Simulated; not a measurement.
**Work function of Al(100) slab by several functionals**

All runs by the program (plane waves, PAW, no spin-orbit coupling): 7 layers on the in-plane lattice of PBE, ions relaxed at each level.

```json
[
 {"level": "LDA", "work function (eV)": "4.41", "rough cost against PBE (one kind of shared host)": "within a factor of 2"},
 {"level": "PBE", "work function (eV)": "4.22", "rough cost against PBE (one kind of shared host)": "1"},
 {"level": "PBEsol", "work function (eV)": "…", "rough cost against PBE (one kind of shared host)": "within a factor of 2"},
 {"level": "r2SCAN", "work function (eV)": "…", "rough cost against PBE (one kind of shared host)": "about 2 times"}
]
```

Task: What belongs in the gaps?

Result: 
- PBEsol, work function (eV): 4.29
- r2SCAN, work function (eV): 4.34

Task: Which level lies nearest to measurement, and on which side does PBE miss?

Result: Measured (this face): 4.31 eV (measured; Richard Tran, Xiang-Guo Li, Joseph H. Montoya et al., Surface Science (2019), arXiv:1902.07811). Misses: LDA +0.10, PBE -0.09, PBEsol -0.02, r2SCAN +0.03 eV. Nearest is PBEsol, though measured values of one face scatter by 0.1 eV or more.

The program is a quantum-chemistry and plane-wave code.
